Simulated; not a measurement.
# The cluster B₃ (doublet): a spread of methods and bases

How do the results and run time of the cluster B₃ (doublet) respond when the settings are drawn wide?

The runs use an electronic-structure code, Gaussian basis; the settings change from run to run.

1 further run of the same task is left out (set aside as unsound or not needed). Runs told in other sessions of the task aren't counted.

**1. The molecule**

The geometry comes from an earlier relaxation with PBE-D4 in a triple-zeta def2 set; it is a stationary point.

3 atoms, charge 0, spin multiplicity 2.

Atoms are counted from 1 here; the program's logs count them from 0.

Bond lengths: B1–B2 1.556 Å, B1–B3 1.555 Å, B2–B3 1.556 Å. Angles: B2–B1–B3 60.0°, B1–B2–B3 60.0°, B1–B3–B2 60.0°.

**2. PBE0/ANO-RCC-VTZP**

This run has D3(BJ) dispersion.

The input, in.yaml:

```yaml
crystal:
  periodic: [false, false, false]
  atoms:
    - {symbol: B, position_ang: [0.887366, 0.053672, 0.126440]}
    - {symbol: B, position_ang: [-0.428021, -0.776681, 0.142897]}
    - {symbol: B, position_ang: [-0.459345, 0.723009, -0.269348]}
basis:
  gaussian: {orbitals: ANO-RCC-VTZP}
magnetization: {spin_polarized: true, initial_magnetization: 1}
hamiltonian: {xc: {name: PBE0}, dispersion: d3bj}
scf: {omitted_lower_state_checks: [starts]}
output: {forces: true}
```

The run is started by

```bash
$ dft run in.yaml --threads 4 --pin off --events-out ev --progress --plain --max-ram 3916MiB
```

The log of the run:

```text
Functional definition: PBE0
  name "PBE0"
  cite "Adamo & Barone, J. Chem. Phys. 110, 6158 (1999) doi:10.1063/1.478522"
  cite "Perdew, Burke & Ernzerhof, Phys. Rev. Lett. 77, 3865 (1996) doi:10.1103/PhysRevLett.77.3865"
  parent pbe
  parameter a = 0.25
  parameter kappa = 0.804
  parameter beta = 0.06672455060314922
  exchange = (1 - a)*pbe_x(kappa = kappa, mu = beta*pi^2/3) + a*exact_x
  correlation = pbe_c(beta = beta)
these checks for a lower state are left out or cut short: starts
792 factors; their error is unknown
mean field evaluation 1: about -2016.4484 eV, gradient 2.3e1 eV
mean field evaluation 2: about -2017.0472 eV, gradient 1.9e1 eV
mean field evaluation 4: about -2019.3862 eV, gradient 5.0e-1 eV
mean field evaluation 8: about -2019.4003 eV, gradient 5.2e-2 eV
mean field -2019.40028863 eV, -74.2115918086 hartree, gradient 3.4e-5 eV, S^2 0.858975; 0 other end points of the search recorded, 0 dependent functions left out
the calculation of the forces begins
reference -2019.40031760 eV, -74.2115928733 hartree; 8, 7 occupied and 82, 83 virtual orbitals, 792 factors
Total energy: -2019.44619622 eV, -74.2132788813 hartree
Relativity: scalar
Atom 0 at     0.887366     0.053672     0.126440 Å, force    -0.212051    -0.018892    -0.028569 eV/Å
Atom 1 at    -0.428021    -0.776681     0.142897 Å, force     0.107531     0.195125    -0.035901 eV/Å
Atom 2 at    -0.459345     0.723009    -0.269348 Å, force     0.104520    -0.176233     0.064469 eV/Å
Dipole moment:    -0.000051    -0.000092     0.000017 e Å
Checks for a lower state left out: starts
```

Run time: 1.2 s. Hardware: 4 threads of Arm Neoverse V1, shared host.

Largest force 0.226 eV/Å, dipole 0.00 D, ⟨S²⟩ 0.859. The spin excess of 0.11 shows a contaminated determinant.

**3. PBE-QIDH/6-31G**

Edit in.yaml of step 2 so:

```diff
@@ -7,5 +7,5 @@
 basis:
-  gaussian: {orbitals: ANO-RCC-VTZP}
+  gaussian: {orbitals: 6-31G}
 magnetization: {spin_polarized: true, initial_magnetization: 1}
-hamiltonian: {xc: {name: PBE0}, dispersion: d3bj}
+hamiltonian: {xc: {name: PBE-QIDH}}
 scf: {omitted_lower_state_checks: [starts]}
```

The command is unchanged.

The log of the run:

```text
Functional definition: PBE-QIDH
  name "PBE-QIDH"
  cite "Brémond, Sancho-García, Pérez-Jiménez & Adamo, J. Chem. Phys. 141, 031101 (2014) doi:10.1063/1.4890314"
  cite "Perdew, Burke & Ernzerhof, Phys. Rev. Lett. 77, 3865 (1996) doi:10.1103/PhysRevLett.77.3865"
  parameter a = 3^(-1/3)
  parameter c = 1/3
  exchange = (1 - a)*pbe_x + a*exact_x
  correlation = (1 - c)*pbe_c + c*(mp2_os + mp2_ss)
these checks for a lower state are left out or cut short: starts
378 factors; integrals over basis functions are off by at most 1.4e-4 eV
mean field evaluation 1: about -2013.0162 eV, gradient 6.2e0 eV
mean field evaluation 2: about -2013.0293 eV, gradient 6.2e0 eV
mean field evaluation 4: about -2013.7125 eV, gradient 1.2e0 eV
mean field evaluation 8: about -2013.8262 eV, gradient 5.5e-2 eV
mean field evaluation 16: about -2013.8265 eV, gradient 4.3e-5 eV
mean field -2013.82650116 eV, -74.0067588972 hartree, gradient 9.3e-6 eV, S^2 1.011782; 0 other end points of the search recorded, 0 dependent functions left out
3 core orbitals not correlated: weight in the atoms' cores, before any rotation towards them, 1.000 or more for the frozen orbitals, at most 0.000 for the correlated occupied ones
reference -2013.82650998 eV, -74.0067592212 hartree; 5, 4 occupied and 19, 20 virtual orbitals, 378 factors
second order -5.90838215 eV of doubles, -0.00000000 eV of singles
the calculation of the forces begins
Total energy: -2015.79597070 eV, -74.0791355676 hartree
Atom 0 at     0.887366     0.053672     0.126440 Å, force     0.363253     0.016724     0.053186 eV/Å
Atom 1 at    -0.428021    -0.776681     0.142897 Å, force    -0.170675    -0.309705     0.056982 eV/Å
Atom 2 at    -0.459345     0.723009    -0.269348 Å, force    -0.192578     0.292981    -0.110169 eV/Å
Dipole moment:     0.000002     0.000004    -0.000001 e Å
Checks for a lower state left out: starts
```

It took 0.55 s on 4 threads of Arm Neoverse V1, shared host.

Largest force 0.368 eV/Å, dipole 0.00 D, ⟨S²⟩ 1.012. The spin excess of 0.26 shows a contaminated determinant.

**4. BLYP/def2-mTZVP**

This run has atoms shaken by 0.08 Å, D3(BJ) dispersion.

The input, in.yaml:

```yaml
crystal:
  periodic: [false, false, false]
  atoms:
    - {symbol: B, position_ang: [0.911383, 0.040465, 0.183739]}
    - {symbol: B, position_ang: [-0.435438, -0.627518, 0.204708]}
    - {symbol: B, position_ang: [-0.515737, 0.586042, -0.473265]}
basis:
  gaussian: {orbitals: def2-mTZVP}
magnetization: {spin_polarized: true, initial_magnetization: 1}
hamiltonian: {xc: {name: BLYP}, dispersion: d3bj}
```

Same command.

The log of the run:

```text
Functional definition: BLYP
  name "BLYP"
  cite "Becke, Phys. Rev. A 38, 3098 (1988) doi:10.1103/PhysRevA.38.3098"
  cite "Lee, Yang & Parr, Phys. Rev. B 37, 785 (1988) doi:10.1103/PhysRevB.37.785"
  parameter beta = 0.0042
  parameter a = 0.04918
  parameter b = 0.132
  parameter c = 0.2533
  parameter d = 0.349
  exchange = b88_x(beta = beta)
  correlation = lyp_c(a = a, b = b, c = c, d = d)
522 factors; their error is unknown
mean field evaluation 1: about -2011.1734 eV, gradient 3.7e1 eV
mean field evaluation 2: about -1988.9628 eV, gradient 5.9e1 eV
mean field evaluation 4: about -2019.6493 eV, gradient 1.2e1 eV
mean field evaluation 8: about -2020.6657 eV, gradient 1.1e-1 eV
mean field evaluation 16: about -2020.6629 eV, gradient 1.2e-3 eV
mean field evaluation 32: about -2019.6534 eV, gradient 3.0e-1 eV
mean field -2020.66287888 eV, -74.2579911444 hartree, gradient 4.1e-5 eV, S^2 0.777387; 7 other end points of the search recorded, 0 dependent functions left out
reference -2020.66311857 eV, -74.2579999529 hartree; 8, 7 occupied and 49, 50 virtual orbitals, 522 factors
Total energy: -2020.78609712 eV, -74.2625193312 hartree
```

Run time: 1.1 s. Hardware: 4 threads of Arm Neoverse V1, shared host.

⟨S²⟩ 0.777.

**5. r2SCAN0/ANO-RCC-VTZP**

Set apart from the defaults: D3(BJ) dispersion.

The input, in.yaml:

```yaml
crystal:
  periodic: [false, false, false]
  atoms:
    - {symbol: B, position_ang: [0.887366, 0.053672, 0.126440]}
    - {symbol: B, position_ang: [-0.428021, -0.776681, 0.142897]}
    - {symbol: B, position_ang: [-0.459345, 0.723009, -0.269348]}
basis:
  gaussian: {orbitals: ANO-RCC-VTZP}
magnetization: {spin_polarized: true, initial_magnetization: 1}
hamiltonian: {xc: {name: r2SCAN0}, dispersion: d3bj}
```

Launched as before.

The log of the run:

```text
Warning: the engine holds no damping parameters fitted to this dispersion correction and functional, so the run takes those fitted to r2scan0 beside the three-body term, which d3bj leaves out (hamiltonian.dispersion, under Limitations)
Functional definition: r2SCAN0
  name "r2SCAN0"
  cite "Bursch, Neugebauer, Ehlert & Grimme, J. Chem. Phys. 156, 134105 (2022) doi:10.1063/5.0086040"
  cite "Furness, Kaplan, Ning, Perdew & Sun, J. Phys. Chem. Lett. 11, 8208 (2020) doi:10.1021/acs.jpclett.0c02405"
  cite "Furness, Kaplan, Ning, Perdew & Sun, J. Phys. Chem. Lett. 11, 9248 (2020) doi:10.1021/acs.jpclett.0c03077"
  parent r2scan
  parameter a = 0.25
  parameter k0 = 0.174
  parameter k1 = 0.065
  parameter a1 = 4.9479
  exchange = (1 - a)*r2scan_x(k0 = k0, k1 = k1, a1 = a1) + a*exact_x
  correlation = r2scan_c
792 factors; their error is unknown
mean field evaluation 1: about -2018.1486 eV, gradient 2.2e1 eV
mean field evaluation 2: about -2019.0720 eV, gradient 1.7e1 eV
mean field evaluation 4: about -2020.8093 eV, gradient 7.3e-1 eV
mean field evaluation 8: about -2020.8512 eV, gradient 8.9e-2 eV
mean field evaluation 16: about -2020.8513 eV, gradient 1.9e-4 eV
mean field -2020.85127787 eV, -74.2649146794 hartree, gradient 4.0e-5 eV, S^2 0.956393; 2 other end points of the search recorded, 0 dependent functions left out
reference -2020.85129162 eV, -74.2649151848 hartree; 8, 7 occupied and 82, 83 virtual orbitals, 792 factors
Total energy: -2020.86664220 eV, -74.2654793083 hartree
Relativity: scalar
```

Run time: 2.3 s. Hardware: 4 threads of Arm Neoverse V1, shared host.

⟨S²⟩ 0.956. The spin excess of 0.21 shows a contaminated determinant.

**6. All runs side by side**

```csv
level,charge,multiplicity,geometry,functions,energy (eV),time
PBE0/ANO-RCC-VTZP,0,2,relaxed,90,-2019.446,1.2 s
PBE-QIDH/6-31G,0,2,relaxed,27,-2015.796,0.55 s
BLYP/def2-mTZVP,0,2,shaken,57,-2020.786,1.1 s
r2SCAN0/ANO-RCC-VTZP,0,2,relaxed,90,-2020.867,2.3 s
```

**7. Outcome**

| quantity | value |
| --- | --- |
| runs | 4 |
| quickest | PBE-QIDH/6-31G, 0.55 s |
| slowest | r2SCAN0/ANO-RCC-VTZP, 2.3 s |
| spread of total energies, same state and geometry | 5.1 eV |
| dipole, same state and geometry | 0.00 to 0.00 D |

Run time spans a factor of 4, from PBE-QIDH/6-31G to r2SCAN0/ANO-RCC-VTZP. The jobs differ in tasks and options as well as level. Total energies at one charge and spin differ by 5 eV between levels, so only differences within one level mean anything. At the PBE-D4/def2-TZVP geometry and in the same state, the sound runs without point charges leave forces up to 0.37 eV/Å (PBE-QIDH/6-31G).
